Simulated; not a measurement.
# AlH₂− (singlet): one geometry, many settings at scale of all distances = 1.120

Aim: run AlH₂− (singlet) at one geometry under a spread of methods and options, and see what each costs and gives.

Method: the settings change from run to run; program: unnamed code, Gaussian basis.

17 further runs of the same task are left out: 1 for a mislabelled method, 12 that didn't finish, 4 set aside as unsound or not needed.

## (1) What is computed

The geometry derives from a PBE0/def2-TZVPD stationary point (not a proven minimum). All distances are scaled together.

3 atoms, charge -1, spin multiplicity 1.

Atoms are counted from 1 here; the program's logs count them from 0.

Bond lengths: Al1–H2 1.900 Å, Al1–H3 1.900 Å. Angles: H2–Al1–H3 93.2°.

## (2) BCCD on RHF/def2-SVP

File in.yaml:

```yaml
crystal:
  periodic: [false, false, false]
  atoms:
    - {symbol: Al, position_ang: [0.000000, -0.090774, 0.000000]}
    - {symbol: H, position_ang: [0.000000, 1.214967, -1.380827]}
    - {symbol: H, position_ang: [0.000000, 1.214968, 1.380826]}
basis:
  gaussian: {orbitals: def2-SVP}
total_charge: -1
magnetization: {spin_polarized: false}
correlation: {method: bccd, electrons: outside_noble_gas, diis_vectors: 2}
scf: {lower_state_search: full}
```

Command:

```bash
$ dft run in.yaml --threads 1 --pin off --events-out ev --progress --plain --max-ram 2393MiB
```

Standard output:

```text
Functional definition: HF
  name "HF"
  cite "Fock, Z. Phys. 61, 126 (1930) doi:10.1007/BF01340294"
  parent pbe
  exchange = exact_x
  correlation = 0
264 factors; integrals over basis functions are off by at most 9.0e-4 eV
mean field evaluation 1: about -6610.0441 eV, gradient 7.4e0 eV
mean field evaluation 2: about -6610.0453 eV, gradient 7.4e0 eV
mean field evaluation 4: about -6610.4516 eV, gradient 5.4e-1 eV
mean field evaluation 8: about -6610.4550 eV, gradient 2.1e-6 eV
mean field evaluation 16: about -6610.4549 eV, gradient 1.0e-1 eV
mean field -6610.45503524 eV, -242.9297418179 hartree, gradient 2.6e-6 eV, S^2 0.000000; 0 other end points of the search recorded, 0 dependent functions left out; unrestricted orbitals would lower it
5 core orbitals not correlated: weight in the atoms' cores, before any rotation towards them, 1.000 or more for the frozen orbitals, at most 0.000 for the correlated occupied ones
reference -6610.45503524 eV, -242.9297418179 hartree; 3, 3 occupied and 20, 20 virtual orbitals, 264 factors
second order -1.95869168 eV of doubles, -0.00000000 eV of singles
cycle   1  -2.41495719 eV  change   -4.6e-1 eV  update   7.0e-2
cycle   2  -2.64273937 eV  change   -2.3e-1 eV  update   3.1e-2
cycle   3  -2.64871353 eV  change   -6.0e-3 eV  update   9.1e-3
cycle   4  -2.65000245 eV  change   -1.3e-3 eV  update   2.7e-3
cycle   5  -2.64977559 eV  change    2.3e-4 eV  update   9.2e-4
cycle   6  -2.64979985 eV  change   -2.4e-5 eV  update   3.4e-4
cycle   7  -2.64969378 eV  change    1.1e-4 eV  update   1.2e-4
cycle   8  -2.64967421 eV  change    2.0e-5 eV  update   5.1e-5
cycle   9  -2.64965026 eV  change    2.4e-5 eV  update   2.4e-5
cycle  10  -2.64964366 eV  change    6.6e-6 eV  update   1.1e-5
cycle  11  -2.64963936 eV  change    4.3e-6 eV  update   4.3e-6
Total energy: -6613.10467460 eV, -243.0271142683 hartree
```

It took 0.21 s on 1 thread of Arm Neoverse V1, shared host.

From the report: correlation -2.6496 eV; largest double amplitude 0.11.

## (3) CCSD(T) on RHF/STO-3G

Edit in.yaml of step 2 so:

```diff
@@ -7,6 +7,5 @@
 basis:
-  gaussian: {orbitals: def2-SVP}
+  gaussian: {orbitals: STO-3G}
 total_charge: -1
 magnetization: {spin_polarized: false}
-correlation: {method: bccd, electrons: outside_noble_gas, diis_vectors: 2}
-scf: {lower_state_search: full}
+correlation: {method: ccsd_t, electrons: outside_noble_gas}
```

Launched as before.

Standard output:

```text
Functional definition: HF
  name "HF"
  cite "Fock, Z. Phys. 61, 126 (1930) doi:10.1007/BF01340294"
  parent pbe
  exchange = exact_x
  correlation = 0
116 factors; integrals over basis functions are off by at most 7.3e-6 eV
mean field evaluation 1: about -6523.5961 eV, gradient 1.5e1 eV
mean field evaluation 2: about -6523.6128 eV, gradient 1.5e1 eV
mean field evaluation 4: about -6525.0316 eV, gradient 6.1e-1 eV
mean field evaluation 8: about -6525.0322 eV, gradient 7.9e-6 eV
mean field evaluation 16: about -6525.0322 eV, gradient 1.2e-6 eV
mean field -6525.03223165 eV, -239.7905116875 hartree, gradient 1.2e-6 eV, S^2 0.000000; 0 other end points of the search recorded, 0 dependent functions left out
5 core orbitals not correlated: weight in the atoms' cores, before any rotation towards them, 1.000 or more for the frozen orbitals, at most 0.000 for the correlated occupied ones
reference -6525.03223165 eV, -239.7905116875 hartree; 3, 3 occupied and 3, 3 virtual orbitals, 116 factors
second order -0.89552892 eV of doubles, -0.00000000 eV of singles
cycle   1  -1.16812444 eV  change   -2.7e-1 eV  update   6.0e-2
cycle   2  -1.35975998 eV  change   -1.9e-1 eV  update   2.7e-2
cycle   3  -1.36367092 eV  change   -3.9e-3 eV  update   3.8e-3
cycle   4  -1.36541183 eV  change   -1.7e-3 eV  update   1.0e-3
cycle   5  -1.36501897 eV  change    3.9e-4 eV  update   1.8e-4
cycle   6  -1.36508561 eV  change   -6.7e-5 eV  update   3.5e-5
cycle   7  -1.36508485 eV  change    7.6e-7 eV  update   5.7e-6
perturbative correction -0.00290381 eV, -0.0001067131 hartree
Total energy: -6526.40022032 eV, -239.8407843437 hartree
```

It took 0.12 s on 1 thread of Arm Neoverse V1, shared host.

From the report: correlation -1.3680 eV; T1 0.016; largest double amplitude 0.10.

## (4) BCCD(T) on UHF/cc-pVDZ

Edit in.yaml of step 3 so:

```diff
@@ -7,5 +7,6 @@
 basis:
-  gaussian: {orbitals: STO-3G}
+  gaussian: {orbitals: cc-pVDZ}
 total_charge: -1
-magnetization: {spin_polarized: false}
-correlation: {method: ccsd_t, electrons: outside_noble_gas}
+magnetization: {spin_polarized: true, initial_magnetization: 0}
+correlation: {method: bccd_t, electrons: valence}
+output: {forces: true}
```

The command is unchanged.

Standard output:

```text
Functional definition: HF
  name "HF"
  cite "Fock, Z. Phys. 61, 126 (1930) doi:10.1007/BF01340294"
  parent pbe
  exchange = exact_x
  correlation = 0
266 factors; integrals over basis functions are off by at most 1.3e-3 eV
mean field evaluation 1: about -6612.2369 eV, gradient 5.1e0 eV
mean field evaluation 2: about -6612.2381 eV, gradient 5.1e0 eV
mean field evaluation 4: about -6612.6514 eV, gradient 3.6e-1 eV
mean field evaluation 8: about -6612.6545 eV, gradient 1.8e-4 eV
mean field evaluation 16: about -6612.7353 eV, gradient 6.3e-3 eV
mean field evaluation 32: about -6612.6545 eV, gradient 3.0e-6 eV
mean field evaluation 64: about -6611.0577 eV, gradient 3.1e0 eV
mean field evaluation 96: about -6611.4232 eV, gradient 3.4e-1 eV
mean field -6612.73525518 eV, -243.0135383550 hartree, gradient 1.9e-6 eV, S^2 0.392924; 6 other end points of the search recorded, 0 dependent functions left out
determinant -6612.73525518 eV, -243.0135383550 hartree, with singles and doubles -6615.48413703 eV, -243.1145578995 hartree
determinant -6611.42759816 eV, -242.9654828457 hartree, with singles and doubles -6614.11433204 eV, -243.0642184947 hartree
5 core orbitals not correlated: weight in the atoms' cores, before any rotation towards them, 1.000 or more for the frozen orbitals, at most 0.000 for the correlated occupied ones
reference -6612.73525518 eV, -243.0135383550 hartree; 3, 3 occupied and 20, 20 virtual orbitals, 266 factors
second order -1.89129783 eV of doubles, -0.00000000 eV of singles
cycle   1  -2.82094263 eV  change   -7.2e-2 eV  update   3.9e-2
cycle   2  -2.77301080 eV  change    4.8e-2 eV  update   1.9e-2
cycle   3  -2.75779169 eV  change    1.5e-2 eV  update   1.1e-2
cycle   4  -2.75697931 eV  change    8.1e-4 eV  update   7.0e-3
cycle   5  -2.75895644 eV  change   -2.0e-3 eV  update   4.9e-3
cycle   6  -2.76099318 eV  change   -2.0e-3 eV  update   3.2e-3
cycle   7  -2.76076754 eV  change    2.3e-4 eV  update   1.5e-3
cycle   8  -2.76038290 eV  change    3.8e-4 eV  update   4.6e-4
cycle   9  -2.76058177 eV  change   -2.0e-4 eV  update   1.2e-4
cycle  10  -2.76058101 eV  change    7.5e-7 eV  update   3.9e-5
cycle  11  -2.76056988 eV  change    1.1e-5 eV  update   1.7e-5
cycle  12  -2.76056486 eV  change    5.0e-6 eV  update   6.0e-6
cycle  13  -2.76056749 eV  change   -2.6e-6 eV  update   2.0e-6
cycle  14  -2.76056732 eV  change    1.8e-7 eV  update   7.6e-7
cycle  15  -2.76056658 eV  change    7.4e-7 eV  update   3.6e-7
perturbative correction -0.06074753 eV, -0.0022324307 hartree
the calculation of the forces begins
Total energy: -6615.55656929 eV, -243.1172197363 hartree
Atom 0 at     0.000000    -0.090774     0.000000 Å, force     0.000000     1.398950    -0.000001 eV/Å
Atom 1 at     0.000000     1.214967    -1.380827 Å, force    -0.000000    -0.699474     0.772035 eV/Å
Atom 2 at     0.000000     1.214968     1.380826 Å, force    -0.000000    -0.699475    -0.772034 eV/Å
Dipole moment:    -0.000000    -0.154201     0.000000 e Å
```

It took 1.1 s on 1 thread of Arm Neoverse V1, shared host.

From the report: ⟨S²⟩ of the determinant 0.393 (pure singlet: 0.00); correlation -2.8213 eV; largest double amplitude 0.11.

## (5) NEVPT2(4,4)/6-31G

File in.yaml:

```yaml
crystal:
  periodic: [false, false, false]
  atoms:
    - {symbol: Al, position_ang: [0.000000, -0.090774, 0.000000]}
    - {symbol: H, position_ang: [0.000000, 1.214967, -1.380827]}
    - {symbol: H, position_ang: [0.000000, 1.214968, 1.380826]}
basis:
  gaussian: {orbitals: 6-31G}
total_charge: -1
correlation: {method: sc_nevpt2, electrons: all, active_space: {window: {electrons: 4, orbitals: 4}}}
accuracy: high
```

The command is unchanged.

Standard output:

```text
Functional definition: HF
  name "HF"
  cite "Fock, Z. Phys. 61, 126 (1930) doi:10.1007/BF01340294"
  parent pbe
  exchange = exact_x
  correlation = 0
353 factors; integrals over basis functions are off by at most 2.9e-9 eV
mean field evaluation 1: about -6611.5639 eV, gradient 5.7e0 eV
mean field evaluation 2: about -6611.5647 eV, gradient 5.7e0 eV
mean field evaluation 4: about -6611.8640 eV, gradient 4.0e-1 eV
mean field evaluation 8: about -6611.8662 eV, gradient 5.9e-4 eV
mean field -6611.86615689 eV, -242.9815995817 hartree, gradient 2.5e-8 eV, S^2 0.000000; 0 other end points of the search recorded, 0 dependent functions left out; unrestricted orbitals would lower it
reference -6611.86615689 eV, -242.9815995817 hartree; 8, 8 occupied and 9, 9 virtual orbitals, 353 factors
state -6612.73741512 eV, -243.0136177312 hartree
state -6612.73741512 eV, -243.0136177312 hartree; corrected -6613.30378269 eV, -243.0344313557 hartree
state -6612.57683111 eV, -243.0077163779 hartree
state -6612.57683111 eV, -243.0077163779 hartree; corrected -6613.28170379 eV, -243.0336199710 hartree
state -6612.73741512 eV, -243.0136177312 hartree; corrected -6613.30378269 eV, -243.0344313557 hartree
Total energy: -6613.30378269 eV, -243.0344313557 hartree
```

Run time: 0.3 s. Hardware: 1 thread of Arm Neoverse V1, shared host.

From the report: 20 determinants; active occupations 1.97, 1.96, 0.04, 0.03.

## (6) MRCISD+Q(4,7)/6-31++G**

Edit in.yaml of step 5 so:

```diff
@@ -7,5 +7,5 @@
 basis:
-  gaussian: {orbitals: 6-31G}
+  gaussian: {orbitals: "6-31++G**"}
 total_charge: -1
-correlation: {method: sc_nevpt2, electrons: all, active_space: {window: {electrons: 4, orbitals: 4}}}
+correlation: {method: fic_mrcisd_q, electrons: outside_noble_gas, active_space: {window: {electrons: 4, orbitals: 7}}}
 accuracy: high
```

Launched as before.

Standard output:

```text
Functional definition: HF
  name "HF"
  cite "Fock, Z. Phys. 61, 126 (1930) doi:10.1007/BF01340294"
  parent pbe
  exchange = exact_x
  correlation = 0
606 factors; integrals over basis functions are off by at most 3.3e-9 eV
mean field evaluation 1: about -6611.9106 eV, gradient 7.6e0 eV
mean field evaluation 2: about -6611.9126 eV, gradient 7.6e0 eV
mean field evaluation 4: about -6612.4362 eV, gradient 7.9e-1 eV
mean field evaluation 8: about -6612.4481 eV, gradient 1.7e-3 eV
mean field -6612.44810967 eV, -243.0029859520 hartree, gradient 5.0e-8 eV, S^2 0.000000; 0 other end points of the search recorded, 0 dependent functions left out; unrestricted orbitals would lower it
reference -6612.44810967 eV, -243.0029859520 hartree; 8, 8 occupied and 27, 27 virtual orbitals, 606 factors
state -6613.75027076 eV, -243.0508394896 hartree
contracted CI cycle   1: correlation 0.00000000 eV, 0.0000000000 hartree, residual 8.39e0 eV
contracted CI cycle   2: correlation -1.14286783 eV, -0.0419996182 hartree, residual 1.90e0 eV
contracted CI cycle   3: correlation -1.22686009 eV, -0.0450862767 hartree, residual 7.56e-1 eV
contracted CI cycle   4: correlation -1.24043698 eV, -0.0455852182 hartree, residual 3.46e-1 eV
contracted CI cycle   5: correlation -1.24333806 eV, -0.0456918308 hartree, residual 1.62e-1 eV
contracted CI cycle   6: correlation -1.24395560 eV, -0.0457145250 hartree, residual 8.62e-2 eV
contracted CI cycle   7: correlation -1.24413035 eV, -0.0457209471 hartree, residual 3.92e-2 eV
contracted CI cycle   8: correlation -1.24416364 eV, -0.0457221706 hartree, residual 1.65e-2 eV
contracted CI cycle   9: correlation -1.24416937 eV, -0.0457223810 hartree, residual 7.45e-3 eV
contracted CI cycle  10: correlation -1.24417041 eV, -0.0457224194 hartree, residual 3.50e-3 eV
contracted CI cycle  11: correlation -1.24417068 eV, -0.0457224290 hartree, residual 1.59e-3 eV
contracted CI cycle  12: correlation -1.24417073 eV, -0.0457224311 hartree, residual 7.46e-4 eV
contracted CI cycle  13: correlation -1.24417075 eV, -0.0457224316 hartree, residual 3.35e-4 eV
contracted CI cycle  14: correlation -1.24417075 eV, -0.0457224317 hartree, residual 1.53e-4 eV
contracted CI cycle  15: correlation -1.24417075 eV, -0.0457224317 hartree, residual 7.13e-5 eV
contracted CI cycle  16: correlation -1.24417075 eV, -0.0457224317 hartree, residual 3.11e-5 eV
contracted CI cycle  17: correlation -1.24417075 eV, -0.0457224317 hartree, residual 1.41e-5 eV
contracted CI cycle  18: correlation -1.24417075 eV, -0.0457224317 hartree, residual 6.23e-6 eV
state -6613.75027076 eV, -243.0508394896 hartree; corrected -6615.04043763 eV, -243.0982522474 hartree
Total energy: -6615.04043763 eV, -243.0982522474 hartree
```

It took 2.3 s on 1 thread of Arm Neoverse V1, shared host.

From the report: 261 determinants; active occupations 1.96, 1.90, 0.06, 0.04, 0.02, 0.01, 0.01.

## (7) All runs side by side

Where basis and cores are those of an earlier FCI/6-31++G** run (-6615.0462 eV), and the state is the same kind, the miss against it is given.

```
                  level         correlated  functions  energy (eV)  from FCI (meV)    time
   BCCD on RHF/def2-SVP  outside noble gas         28   -6613.1047                  0.21 s
  CCSD(T) on RHF/STO-3G  outside noble gas         11   -6526.4002                  0.12 s
 BCCD(T) on UHF/cc-pVDZ            valence         28   -6615.5566                   1.1 s
      NEVPT2(4,4)/6-31G                all         17   -6613.3038                   0.3 s
MRCISD+Q(4,7)/6-31++G**  outside noble gas         35   -6615.0404             5.7   2.3 s
```

## (8) Summary of results

| quantity | value |
| --- | --- |
| runs | 5 |
| quickest | CCSD(T) on RHF/STO-3G, 0.12 s |
| slowest | MRCISD+Q(4,7)/6-31++G**, 2.3 s |

What this shows: Total energies in different bases, with other cores or another treatment of relativity can't be set against each other. MRCISD+Q(4,7)/6-31++G** took 19 times as long as CCSD(T) on RHF/STO-3G; the jobs differ in more than the method.
